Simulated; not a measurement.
**SiNH2 (quartet): from Hartree-Fock to the top rungs at distance Si1–N2 = 1.471 Å, cc-pVDZ**

Aim: climb from Hartree-Fock through coupled cluster and multireference methods for SiNH2 (quartet) at one geometry and basis, and see what each rung misses.

Method: cc-pVDZ, core rule «outside noble gas», up to 6 orbitals frozen; program: unnamed code, Gaussian basis.

The runs, in order: UHF; CCSD(T) on ROHF; CCSD(T) on UHF; BCCD(T) on ROHF; CISD; CCSDT(Q) on ROHF; CCSDT(Q) on UHF; CASSCF and MRCISD+Q, 5 electrons in 5 orbitals; CASSCF and NEVPT2, 5 electrons in 5 orbitals; CASSCF and MRCISD+Q, 11 electrons in 10 orbitals; CASSCF and NEVPT2, 11 electrons in 10 orbitals.

19 further runs of the same task are left out: 1 for a mislabelled method, 10 that didn't finish, 8 set aside as unsound or not needed.

### Step 1. What is computed

The geometry derives from a PBE0/def2-TZVP stationary point (not a proven minimum). One bond is set to the value named and the two fragments are kept rigid.

4 atoms, charge 0, spin multiplicity 4.

Atoms are counted from 1 here; the program's logs count them from 0.

Bond lengths: Si1–N2 1.471 Å, Si1–H3 1.470 Å, Si1–H4 1.470 Å. Angles: N2–Si1–H3 117.7°, N2–Si1–H4 117.7°, H3–Si1–H4 124.6°.

As a file:

```xyz
4
charge 0, multiplicity 4
Si    0.0000    0.0000    0.4359
N     0.0000    0.0000   -1.0351
H     0.0000    1.3020    1.1192
H     0.0000   -1.3020    1.1192
```

In the tables R marks a restricted open-shell determinant and U an unrestricted one; 'valence' is the active space of 11 electrons in 10 orbitals; 'pair' is the active space of 5 electrons in 5 orbitals; energies count from the table's Hartree-Fock row.

### Step 2. UHF

File in.yaml:

```yaml
crystal:
  periodic: [false, false, false]
  atoms:
    - {symbol: Si, position_ang: [0.000000, 0.000000, 0.435893]}
    - {symbol: N, position_ang: [0.000000, 0.000000, -1.035107]}
    - {symbol: H, position_ang: [0.000000, 1.301958, 1.119198]}
    - {symbol: H, position_ang: [0.000000, -1.301958, 1.119198]}
basis:
  gaussian: {orbitals: cc-pVDZ}
magnetization: {spin_polarized: true, initial_magnetization: 3}
hamiltonian: {xc: hf}
output: {orbitals: {seedname: orbitals}}
```

The run is started by

```console
$ dft run in.yaml --threads 1 --pin off --events-out ev --progress --plain --max-ram 2393MiB
```

The log of the run:

```text
Functional definition: HF
  name "HF"
  cite "Fock, Z. Phys. 61, 126 (1930) doi:10.1007/BF01340294"
  parent pbe
  exchange = exact_x
  correlation = 0
405 factors; integrals over basis functions are off by at most 1.0e-3 eV
mean field evaluation 1: about -9366.4160 eV, gradient 1.2e1 eV
mean field evaluation 2: about -9366.4213 eV, gradient 1.2e1 eV
mean field evaluation 4: about -9368.2864 eV, gradient 2.8e0 eV
mean field evaluation 8: about -9368.4826 eV, gradient 1.6e-1 eV
mean field evaluation 16: about -9369.0013 eV, gradient 5.9e0 eV
mean field evaluation 32: about -9369.0510 eV, gradient 6.7e-1 eV
mean field evaluation 64: about -9358.6861 eV, gradient 6.0e0 eV
mean field evaluation 96: about -9368.4830 eV, gradient 5.1e-2 eV
mean field -9369.19338677 eV, -344.3115062963 hartree, gradient 1.6e-5 eV, S^2 3.771864; 4 other end points of the search recorded, 0 dependent functions left out
reference -9369.19338677 eV, -344.3115062963 hartree; 13, 10 occupied and 29, 32 virtual orbitals, 405 factors
Total energy: -9369.19338677 eV, -344.3115062963 hartree
```

Wall time 0.54 s (1 thread of Intel Xeon 6975P-C, shared host).

From the report: ⟨S²⟩ of the determinant 3.772 (pure quartet: 3.75).

### Step 3. CCSD(T) on ROHF

Edit in.yaml of step 2 so:

```diff
@@ -9,4 +9,4 @@
   gaussian: {orbitals: cc-pVDZ}
-magnetization: {spin_polarized: true, initial_magnetization: 3}
-hamiltonian: {xc: hf}
-output: {orbitals: {seedname: orbitals}}
+magnetization: {spin_polarized: false, initial_magnetization: 3}
+correlation: {method: ccsd_t, electrons: outside_noble_gas}
+output: {forces: true}
```

The command is unchanged.

The log of the run:

```text
Functional definition: HF
  name "HF"
  cite "Fock, Z. Phys. 61, 126 (1930) doi:10.1007/BF01340294"
  parent pbe
  exchange = exact_x
  correlation = 0
405 factors; integrals over basis functions are off by at most 1.0e-3 eV
mean field evaluation 1: about -9365.4267 eV, gradient 1.6e1 eV
mean field evaluation 2: about -9365.4321 eV, gradient 1.6e1 eV
mean field evaluation 4: about -9368.0480 eV, gradient 3.5e0 eV
mean field evaluation 8: about -9368.2432 eV, gradient 1.5e-1 eV
mean field evaluation 16: about -9368.8656 eV, gradient 5.1e0 eV
mean field evaluation 32: about -9368.2435 eV, gradient 1.9e-3 eV
mean field evaluation 64: about -9366.8891 eV, gradient 1.3e1 eV
mean field evaluation 96: about -9361.7342 eV, gradient 1.4e-1 eV
mean field evaluation 128: about -9365.7457 eV, gradient 4.6e-1 eV
mean field evaluation 160: about -9360.2694 eV, gradient 3.0e-3 eV
mean field evaluation 192: about -9365.7525 eV, gradient 1.2e-2 eV
mean field evaluation 224: about -9363.4604 eV, gradient 2.8e-3 eV
mean field evaluation 256: about -9364.1481 eV, gradient 3.1e-4 eV
mean field evaluation 288: about -9368.9170 eV, gradient 3.1e0 eV
mean field evaluation 320: about -9360.2299 eV, gradient 2.8e0 eV
mean field evaluation 352: about -9365.7525 eV, gradient 2.0e-3 eV
mean field evaluation 384: about -9365.3386 eV, gradient 4.1e-4 eV
mean field evaluation 416: about -9368.9643 eV, gradient 8.5e-4 eV
mean field evaluation 448: about -9363.4600 eV, gradient 1.5e-1 eV
mean field evaluation 480: about -9360.4247 eV, gradient 5.3e-2 eV
mean field evaluation 512: about -9358.2291 eV, gradient 4.1e0 eV
mean field -9368.96426133 eV, -344.3030860919 hartree, gradient 4.5e-6 eV, S^2 3.750000; 12 other end points of the search recorded, 0 dependent functions left out
mean field evaluation 544: about -9368.5328 eV, gradient 9.3e-1 eV
mean field evaluation 576: about -9362.6213 eV, gradient 1.9e1 eV
determinant -9368.96426133 eV, -344.3030860919 hartree, with singles and doubles -9374.99788446 eV, -344.5248176521 hartree
determinant -9368.24350666 eV, -344.2765988464 hartree, with singles and doubles -9374.42849748 eV, -344.5038930667 hartree
determinant -9367.61798984 eV, -344.2536115269 hartree, with singles and doubles -9373.60639856 eV, -344.4736814883 hartree
determinant -9365.75253180 eV, -344.1850572084 hartree, with singles and doubles -9372.12762530 eV, -344.4193375733 hartree
6 core orbitals not correlated: weight in the atoms' cores, before any rotation towards them, 1.000 or more for the frozen orbitals, at most 0.000 for the correlated occupied ones
reference -9368.96426133 eV, -344.3030860919 hartree; 7, 4 occupied and 29, 32 virtual orbitals, 405 factors
second order -4.89595472 eV of doubles, -0.14498046 eV of singles
cycle   1  -6.03371617 eV  change   -9.3e-5 eV  update   6.8e-4
cycle   2  -6.03399209 eV  change   -2.8e-4 eV  update   4.5e-4
cycle   3  -6.03393099 eV  change    6.1e-5 eV  update   1.7e-4
cycle   4  -6.03392424 eV  change    6.7e-6 eV  update   8.6e-5
cycle   5  -6.03402583 eV  change   -1.0e-4 eV  update   2.8e-5
cycle   6  -6.03407706 eV  change   -5.1e-5 eV  update   1.1e-5
cycle   7  -6.03407669 eV  change    3.7e-7 eV  update   3.7e-6
cycle   8  -6.03407409 eV  change    2.6e-6 eV  update   1.3e-6
cycle   9  -6.03407397 eV  change    1.2e-7 eV  update   6.5e-7
cycle  10  -6.03407439 eV  change   -4.2e-7 eV  update   3.3e-7
perturbative correction -0.12188661 eV, -0.0044792502 hartree
the calculation of the forces begins
Total energy: -9375.12022233 eV, -344.5293134860 hartree
Atom 0 at     0.000000     0.000000     0.435893 Å, force     0.000000     0.000000    18.605099 eV/Å
Atom 1 at     0.000000     0.000000    -1.035107 Å, force    -0.000000    -0.000000   -19.047276 eV/Å
Atom 2 at     0.000000     1.301958     1.119198 Å, force    -0.000000     0.152444     0.221088 eV/Å
Atom 3 at     0.000000    -1.301958     1.119198 Å, force    -0.000000    -0.152444     0.221088 eV/Å
Dipole moment:    -0.000000     0.000000     0.172251 e Å
```

It took 3.4 s on 1 thread of Intel Xeon 6975P-C, shared host.

From the report: correlation -6.1560 eV; T1 0.023; largest double amplitude 0.05.

### Step 4. CCSD(T) on UHF

Edit in.yaml of step 3 so:

```diff
@@ -9,3 +9,3 @@
   gaussian: {orbitals: cc-pVDZ}
-magnetization: {spin_polarized: false, initial_magnetization: 3}
+magnetization: {spin_polarized: true, initial_magnetization: 3}
 correlation: {method: ccsd_t, electrons: outside_noble_gas}
```

The command is unchanged.

The log of the run:

```text
Functional definition: HF
  name "HF"
  cite "Fock, Z. Phys. 61, 126 (1930) doi:10.1007/BF01340294"
  parent pbe
  exchange = exact_x
  correlation = 0
405 factors; integrals over basis functions are off by at most 1.0e-3 eV
mean field evaluation 1: about -9366.4160 eV, gradient 1.2e1 eV
mean field evaluation 2: about -9366.4213 eV, gradient 1.2e1 eV
mean field evaluation 4: about -9368.2864 eV, gradient 2.8e0 eV
mean field evaluation 8: about -9368.4826 eV, gradient 1.6e-1 eV
mean field evaluation 16: about -9369.0023 eV, gradient 5.9e0 eV
mean field evaluation 32: about -9368.4831 eV, gradient 1.8e-2 eV
mean field evaluation 64: about -9365.6742 eV, gradient 6.6e-6 eV
mean field evaluation 96: about -9362.6689 eV, gradient 1.9e1 eV
mean field evaluation 128: about -9367.8433 eV, gradient 5.6e-5 eV
mean field evaluation 160: about -9361.3510 eV, gradient 1.4e1 eV
mean field evaluation 192: about -9367.8433 eV, gradient 4.4e-3 eV
mean field evaluation 224: about -9365.6742 eV, gradient 7.5e-3 eV
mean field evaluation 256: about -9366.0290 eV, gradient 1.5e-1 eV
mean field evaluation 288: about -9365.6742 eV, gradient 1.4e-2 eV
mean field evaluation 320: about -9364.3357 eV, gradient 6.3e-1 eV
mean field evaluation 352: about -9364.5165 eV, gradient 6.8e0 eV
mean field evaluation 384: about -9365.9427 eV, gradient 2.4e0 eV
mean field evaluation 416: about -9369.1752 eV, gradient 9.0e-1 eV
mean field evaluation 448: about -9366.0347 eV, gradient 1.3e-2 eV
mean field -9369.19338677 eV, -344.3115062963 hartree, gradient 2.1e-6 eV, S^2 3.771864; 16 other end points of the search recorded, 0 dependent functions left out
determinant -9369.19338677 eV, -344.3115062963 hartree, with singles and doubles -9375.00195789 eV, -344.5249673478 hartree
determinant -9368.48312226 eV, -344.2854045572 hartree, with singles and doubles -9374.43495463 eV, -344.5041303624 hartree
determinant -9367.84327016 eV, -344.2618904261 hartree, with singles and doubles -9373.61054028 eV, -344.4738336939 hartree
determinant -9366.03473415 eV, -344.1954279538 hartree, with singles and doubles -9372.13670880 eV, -344.4196713861 hartree
determinant -9365.67424211 eV, -344.1821801155 hartree, with singles and doubles -9371.96152078 eV, -344.4132333450 hartree
6 core orbitals not correlated: weight in the atoms' cores, before any rotation towards them, 1.000 or more for the frozen orbitals, at most 0.000 for the correlated occupied ones
reference -9369.19338677 eV, -344.3115062963 hartree; 7, 4 occupied and 29, 32 virtual orbitals, 405 factors
second order -4.79471233 eV of doubles, -0.00000000 eV of singles
cycle   1  -5.80855185 eV  change    1.9e-5 eV  update   8.1e-4
cycle   2  -5.80883541 eV  change   -2.8e-4 eV  update   5.4e-4
cycle   3  -5.80877288 eV  change    6.3e-5 eV  update   2.0e-4
cycle   4  -5.80878135 eV  change   -8.5e-6 eV  update   9.5e-5
cycle   5  -5.80890134 eV  change   -1.2e-4 eV  update   3.2e-5
cycle   6  -5.80896389 eV  change   -6.3e-5 eV  update   1.2e-5
cycle   7  -5.80896647 eV  change   -2.6e-6 eV  update   3.4e-6
cycle   8  -5.80896414 eV  change    2.3e-6 eV  update   1.2e-6
cycle   9  -5.80896384 eV  change    3.0e-7 eV  update   4.3e-7
cycle  10  -5.80896424 eV  change   -4.0e-7 eV  update   2.1e-7
perturbative correction -0.11856583 eV, -0.0043572141 hartree
the calculation of the forces begins
Total energy: -9375.12091684 eV, -344.5293390086 hartree
Atom 0 at     0.000000     0.000000     0.435893 Å, force    -0.000000    -0.000000    18.608202 eV/Å
Atom 1 at     0.000000     0.000000    -1.035107 Å, force    -0.000000    -0.000000   -19.048629 eV/Å
Atom 2 at     0.000000     1.301958     1.119198 Å, force     0.000000     0.150991     0.220214 eV/Å
Atom 3 at     0.000000    -1.301958     1.119198 Å, force    -0.000000    -0.150991     0.220214 eV/Å
Dipole moment:     0.000000    -0.000000     0.172030 e Å
```

It took 3.4 s on 1 thread of Intel Xeon 6975P-C, shared host.

From the report: ⟨S²⟩ of the determinant 3.772 (pure quartet: 3.75); correlation -5.9275 eV; T1 0.019; largest double amplitude 0.05.

### Step 5. BCCD(T) on ROHF

Edit in.yaml of step 4 so:

```diff
@@ -9,4 +9,3 @@
   gaussian: {orbitals: cc-pVDZ}
-magnetization: {spin_polarized: true, initial_magnetization: 3}
-correlation: {method: ccsd_t, electrons: outside_noble_gas}
-output: {forces: true}
+magnetization: {spin_polarized: false, initial_magnetization: 3}
+correlation: {method: bccd_t, electrons: outside_noble_gas}
```

Same command.

The log of the run:

```text
Functional definition: HF
  name "HF"
  cite "Fock, Z. Phys. 61, 126 (1930) doi:10.1007/BF01340294"
  parent pbe
  exchange = exact_x
  correlation = 0
405 factors; integrals over basis functions are off by at most 1.0e-3 eV
mean field evaluation 1: about -9365.4267 eV, gradient 1.6e1 eV
mean field evaluation 2: about -9365.4321 eV, gradient 1.6e1 eV
mean field evaluation 4: about -9368.0480 eV, gradient 3.5e0 eV
mean field evaluation 8: about -9368.2432 eV, gradient 1.5e-1 eV
mean field evaluation 16: about -9368.8656 eV, gradient 5.1e0 eV
mean field evaluation 32: about -9368.2435 eV, gradient 1.9e-3 eV
mean field evaluation 64: about -9366.8891 eV, gradient 1.3e1 eV
mean field evaluation 96: about -9361.7342 eV, gradient 1.4e-1 eV
mean field evaluation 128: about -9365.7457 eV, gradient 4.6e-1 eV
mean field evaluation 160: about -9360.2694 eV, gradient 3.0e-3 eV
mean field evaluation 192: about -9365.7525 eV, gradient 1.2e-2 eV
mean field evaluation 224: about -9363.4604 eV, gradient 2.8e-3 eV
mean field evaluation 256: about -9364.1481 eV, gradient 3.1e-4 eV
mean field evaluation 288: about -9368.9170 eV, gradient 3.1e0 eV
mean field evaluation 320: about -9360.2299 eV, gradient 2.8e0 eV
mean field evaluation 352: about -9365.7525 eV, gradient 2.0e-3 eV
mean field evaluation 384: about -9365.3386 eV, gradient 4.1e-4 eV
mean field evaluation 416: about -9368.9643 eV, gradient 8.5e-4 eV
mean field evaluation 448: about -9363.4600 eV, gradient 1.5e-1 eV
mean field evaluation 480: about -9360.4247 eV, gradient 5.3e-2 eV
mean field evaluation 512: about -9358.2291 eV, gradient 4.1e0 eV
mean field -9368.96426133 eV, -344.3030860919 hartree, gradient 4.5e-6 eV, S^2 3.750000; 12 other end points of the search recorded, 0 dependent functions left out
mean field evaluation 544: about -9368.5328 eV, gradient 9.3e-1 eV
mean field evaluation 576: about -9362.6213 eV, gradient 1.9e1 eV
determinant -9368.96426133 eV, -344.3030860919 hartree, with singles and doubles -9374.99788446 eV, -344.5248176521 hartree
determinant -9368.24350666 eV, -344.2765988464 hartree, with singles and doubles -9374.42849748 eV, -344.5038930667 hartree
determinant -9367.61798984 eV, -344.2536115269 hartree, with singles and doubles -9373.60639856 eV, -344.4736814883 hartree
determinant -9365.75253180 eV, -344.1850572084 hartree, with singles and doubles -9372.12762530 eV, -344.4193375733 hartree
6 core orbitals not correlated: weight in the atoms' cores, before any rotation towards them, 1.000 or more for the frozen orbitals, at most 0.000 for the correlated occupied ones
reference -9368.96426133 eV, -344.3030860919 hartree; 7, 4 occupied and 29, 32 virtual orbitals, 405 factors
second order -4.89595472 eV of doubles, -0.14498046 eV of singles
cycle   1  -6.03164189 eV  change    2.0e-3 eV  update   4.0e-3
cycle   2  -6.03035262 eV  change    1.3e-3 eV  update   9.8e-4
cycle   3  -6.02944208 eV  change    9.1e-4 eV  update   5.4e-4
cycle   4  -6.02939859 eV  change    4.3e-5 eV  update   2.5e-4
cycle   5  -6.02940587 eV  change   -7.3e-6 eV  update   1.2e-4
cycle   6  -6.02941439 eV  change   -8.5e-6 eV  update   4.1e-5
cycle   7  -6.02942948 eV  change   -1.5e-5 eV  update   1.5e-5
cycle   8  -6.02943779 eV  change   -8.3e-6 eV  update   5.0e-6
perturbative correction -0.12710371 eV, -0.0046709751 hartree
Total energy: -9375.12080283 eV, -344.5293348189 hartree
```

It took 2.5 s on 1 thread of Intel Xeon 6975P-C, shared host.

From the report: correlation -6.1565 eV; largest double amplitude 0.05.

### Step 6. CISD

Edit in.yaml of step 5 so:

```diff
@@ -10,2 +10,2 @@
 magnetization: {spin_polarized: false, initial_magnetization: 3}
-correlation: {method: bccd_t, electrons: outside_noble_gas}
+correlation: {active_space: {ras: {orbitals: [4, 3, 29], electrons: 11, max_holes: 2, max_particles: 2}, fixed_orbitals: true}}
```

The command is unchanged.

The log of the run:

```text
Functional definition: HF
  name "HF"
  cite "Fock, Z. Phys. 61, 126 (1930) doi:10.1007/BF01340294"
  parent pbe
  exchange = exact_x
  correlation = 0
405 factors; integrals over basis functions are off by at most 1.0e-3 eV
mean field evaluation 1: about -9365.4267 eV, gradient 1.6e1 eV
mean field evaluation 2: about -9365.4321 eV, gradient 1.6e1 eV
mean field evaluation 4: about -9368.0480 eV, gradient 3.5e0 eV
mean field evaluation 8: about -9368.2432 eV, gradient 1.5e-1 eV
mean field evaluation 16: about -9368.8656 eV, gradient 5.1e0 eV
mean field evaluation 32: about -9368.2435 eV, gradient 1.0e-6 eV
mean field evaluation 64: about -9368.2921 eV, gradient 2.8e0 eV
mean field -9368.96426133 eV, -344.3030860919 hartree, gradient 4.5e-6 eV, S^2 3.750000; 10 other end points of the search recorded, 0 dependent functions left out
reference -9368.96426133 eV, -344.3030860919 hartree; 13, 10 occupied and 29, 32 virtual orbitals, 405 factors
state -9374.62670049 eV, -344.5111768930 hartree
Total energy: -9374.62670049 eV, -344.5111768930 hartree
```

Wall time 3.5 s (1 thread of Intel Xeon 6975P-C, shared host).

From the report: 46,333 determinants.

### Step 7. CCSDT(Q) on ROHF

Edit in.yaml of step 6 so:

```diff
@@ -10,2 +10,2 @@
 magnetization: {spin_polarized: false, initial_magnetization: 3}
-correlation: {active_space: {ras: {orbitals: [4, 3, 29], electrons: 11, max_holes: 2, max_particles: 2}, fixed_orbitals: true}}
+correlation: {method: ccsdt_q, electrons: outside_noble_gas}
```

Launched as before.

The log of the run:

```text
Functional definition: HF
  name "HF"
  cite "Fock, Z. Phys. 61, 126 (1930) doi:10.1007/BF01340294"
  parent pbe
  exchange = exact_x
  correlation = 0
788 factors; integrals over basis functions are off by at most 1.6e-7 eV
mean field evaluation 1: about -9365.4264 eV, gradient 1.6e1 eV
mean field evaluation 2: about -9365.4322 eV, gradient 1.6e1 eV
mean field evaluation 4: about -9368.0479 eV, gradient 3.5e0 eV
mean field evaluation 8: about -9368.2433 eV, gradient 1.5e-1 eV
mean field evaluation 16: about -9368.8632 eV, gradient 5.1e0 eV
mean field evaluation 32: about -9368.2436 eV, gradient 4.2e-2 eV
mean field evaluation 64: about -9368.9558 eV, gradient 5.8e-1 eV
mean field evaluation 96: about -9361.7339 eV, gradient 2.6e-1 eV
mean field evaluation 128: about -9365.7329 eV, gradient 9.4e-1 eV
mean field evaluation 160: about -9360.2696 eV, gradient 2.6e-3 eV
mean field evaluation 192: about -9365.7526 eV, gradient 2.2e-2 eV
mean field evaluation 224: about -9363.4605 eV, gradient 2.0e-2 eV
mean field evaluation 256: about -9364.1483 eV, gradient 5.7e-2 eV
mean field evaluation 288: about -9362.1082 eV, gradient 1.7e-3 eV
mean field evaluation 320: about -9367.6181 eV, gradient 3.7e-4 eV
mean field evaluation 352: about -9365.7527 eV, gradient 1.2e-2 eV
mean field evaluation 384: about -9365.3387 eV, gradient 1.9e-2 eV
mean field evaluation 416: about -9368.9644 eV, gradient 1.6e-2 eV
mean field evaluation 448: about -9363.4232 eV, gradient 2.8e0 eV
mean field evaluation 480: about -9360.4250 eV, gradient 1.4e-1 eV
mean field evaluation 512: about -9358.5564 eV, gradient 3.0e1 eV
mean field -9368.96441904 eV, -344.3030918877 hartree, gradient 9.7e-7 eV, S^2 3.750000; 12 other end points of the search recorded, 0 dependent functions left out
mean field evaluation 544: about -9368.4827 eV, gradient 1.6e-1 eV
mean field evaluation 576: about -9369.0475 eV, gradient 1.5e0 eV
mean field evaluation 608: about -9369.1934 eV, gradient 1.3e-1 eV
determinant -9368.96441904 eV, -344.3030918877 hartree, with singles and doubles -9374.99803041 eV, -344.5248230157 hartree
determinant -9368.24366240 eV, -344.2766045697 hartree, with singles and doubles -9374.42863860 eV, -344.5038982527 hartree
determinant -9367.61813837 eV, -344.2536169856 hartree, with singles and doubles -9373.60653857 eV, -344.4736866336 hartree
determinant -9365.75267530 eV, -344.1850624820 hartree, with singles and doubles -9372.12778715 eV, -344.4193435213 hartree
6 core orbitals not correlated: weight in the atoms' cores, before any rotation towards them, 1.000 or more for the frozen orbitals, at most 0.000 for the correlated occupied ones
reference -9368.96441904 eV, -344.3030918877 hartree; 7, 4 occupied and 29, 32 virtual orbitals, 788 factors
second order -4.89597025 eV of doubles, -0.14498037 eV of singles
cycle   1  -5.76346937 eV  change   -7.2e-1 eV  update   6.7e-2
cycle   2  -6.10860038 eV  change   -3.5e-1 eV  update   2.9e-2
cycle   3  -6.17081614 eV  change   -6.2e-2 eV  update   1.6e-2
cycle   4  -6.17604649 eV  change   -5.2e-3 eV  update   8.7e-3
cycle   5  -6.18098315 eV  change   -4.9e-3 eV  update   4.4e-3
cycle   6  -6.18220369 eV  change   -1.2e-3 eV  update   2.2e-3
cycle   7  -6.18224092 eV  change   -3.7e-5 eV  update   1.1e-3
cycle   8  -6.18306215 eV  change   -8.2e-4 eV  update   7.9e-4
cycle   9  -6.18306415 eV  change   -2.0e-6 eV  update   5.1e-4
cycle  10  -6.18277728 eV  change    2.9e-4 eV  update   3.1e-4
cycle  11  -6.18287389 eV  change   -9.7e-5 eV  update   1.8e-4
cycle  12  -6.18300938 eV  change   -1.4e-4 eV  update   1.0e-4
cycle  13  -6.18310370 eV  change   -9.4e-5 eV  update   5.4e-5
cycle  14  -6.18310893 eV  change   -5.2e-6 eV  update   3.2e-5
cycle  15  -6.18308286 eV  change    2.6e-5 eV  update   2.1e-5
cycle  16  -6.18307337 eV  change    9.5e-6 eV  update   1.3e-5
cycle  17  -6.18307653 eV  change   -3.2e-6 eV  update   8.8e-6
cycle  18  -6.18308161 eV  change   -5.1e-6 eV  update   5.4e-6
cycle  19  -6.18308522 eV  change   -3.6e-6 eV  update   3.5e-6
cycle  20  -6.18308413 eV  change    1.1e-6 eV  update   2.0e-6
cycle  21  -6.18308292 eV  change    1.2e-6 eV  update   1.2e-6
perturbative correction -0.00643050 eV, -0.0002363165 hartree
Total energy: -9375.15393246 eV, -344.5305523104 hartree
```

Run time: 13 s. Hardware: 1 thread of Intel Xeon 6975P-C, shared host; peak memory 0.31 GiB.

From the report: correlation -6.1895 eV; T1 0.024; largest double amplitude 0.06.

[end of part 1 of 2]
